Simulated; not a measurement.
Data sheet: Co₂Si (DFT)

Co2Si:
```yaml
crystal:
  lattice:
    - [4.85316, 0.00000, 0.00000]
    - [0.00000, 3.70354, 0.00000]
    - [0.00000, 0.00000, 6.96441]
  atoms:
    - { symbol: Co, position: [0.82745, 0.75000, 0.56344] }
    - { symbol: Co, position: [0.17255, 0.25000, 0.43656] }
    - { symbol: Co, position: [0.67255, 0.25000, 0.06344] }
    - { symbol: Co, position: [0.32745, 0.75000, 0.93656] }
    - { symbol: Co, position: [0.53539, 0.25000, 0.72114] }
    - { symbol: Co, position: [0.46461, 0.75000, 0.27886] }
    - { symbol: Co, position: [0.96461, 0.75000, 0.22114] }
    - { symbol: Co, position: [0.03539, 0.25000, 0.77886] }
    - { symbol: Si, position: [0.20094, 0.25000, 0.10377] }
    - { symbol: Si, position: [0.79906, 0.75000, 0.89623] }
    - { symbol: Si, position: [0.29906, 0.75000, 0.60377] }
    - { symbol: Si, position: [0.70094, 0.25000, 0.39623] }
```
The run is spin-polarised; directions of the spins, atom by atom: ↑ ↑ ↑ ↑ ↑ ↑ ↑ ↑ 0 0 0 0.

Space group Pnma (No. 62); conventional cell a = 4.8532 Å, b = 3.7035 Å, c = 6.9644 Å, α = β = γ = 90.00°.

Method: DFT-r²SCAN with PAW potentials. The cell and atoms are relaxed at this level. Other levels are named where they apply.

Cell and energy:

```json
{
 "volume_per_atom": "10.43 Å³",
 "density": "7.74 g/cm³",
 "Formation energy from the elements (no fitted shifts)": "-0.32 eV/atom"
}
```

Electronic structure:

```json
{
  "electronic_character": "metallic (no gap)",
  "Density of states at the Fermi level": "0.42 states/eV per atom (mean over ±0.08 eV)"
}
```

Magnetism:

```json
{
  "magnetic_order": "ferromagnetic",
  "net_moment": "0.51 μB per atom"
}
```

Mechanics:

```json
{
 "Bulk modulus (Birch–Murnaghan fit)": "228 GPa",
 "Pressure derivative B′": "4.9"
}
```

Charges:

```json
{
 "bader_charges": "Co -0.40 to -0.11, Si +0.51 e"
}
```

Measured values beside these (the calculation is for a static lattice, so differences also hold thermal and zero-point effects unless the basis says static lattice):

| quantity | measured | r²SCAN | basis and source |
|---|---|---|---|
| ΔH_f (eV/atom) | -0.39 | -0.32 | room temperature; 298 K; as given in Amanda Wang, Ryan Kingsbury, Matthew McDermott et al., Scientific Reports (2021), doi:10.1038/s41598-021-94550-5 |

The r²SCAN relaxation kept the symmetry of its start. Spin order of the final state: ferromagnetic, chosen from 4 collinear starts compared on coarse meshes (ties went to the first, and starts can fall back to one state), not a proven ground state. Other orbital occupations within this spin state were not tried. For itinerant 3d metals, meta-GGAs of the SCAN family and hybrids are commonly reported to give too large moments. Point labels and valley counts follow the cell and symmetry of the run, lower than the named group. The references are the lowest solids computed at this level, not always the standard phases.

Potentials: the earlier of the program's two PAW sets. The files were generated under PBE; for other functionals the program regenerates the frozen cores, and for LDA and PBEsol the local potential too.
